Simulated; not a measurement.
# 1T (CdI2-type) HfSe2, band gap

Reference value: 1.1 eV (measured, temperature not stated, no zero-point or thermal correction; as tabulated in Das et al. (2018), arXiv:1807.05623).

```csv
level (code),value (eV)
PBEsol+SOC,0.21 (indirect)
r²SCAN+SOC,…
HSE06+SOC,0.94 (indirect)
```

Problem. What belongs in the gaps?

Solution. 
- r²SCAN+SOC, value (eV): 0.62 (indirect)

Differences against the reference: PBEsol+SOC -0.89 eV, r²SCAN+SOC -0.48 eV, HSE06+SOC -0.16 eV.

The best agreement in this table is that of HSE06+SOC (-0.16 eV). PBEsol+SOC (-0.89 eV) lies farthest from it. Of these only HSE06+SOC lands within 0.3 eV.

Semilocal Kohn–Sham gaps run low as a rule, and all computed values are for a static lattice, while measured ones hold electron–phonon shifts unless said otherwise.  Values are at the measured cell (atoms relaxed with PBEsol). Cutoffs and k meshes differ between the levels. The program's density-functional and Hartree–Fock values are scalar-relativistic unless marked +SOC, with PAW data made under PBE.

Differences are worked out from the printed values.
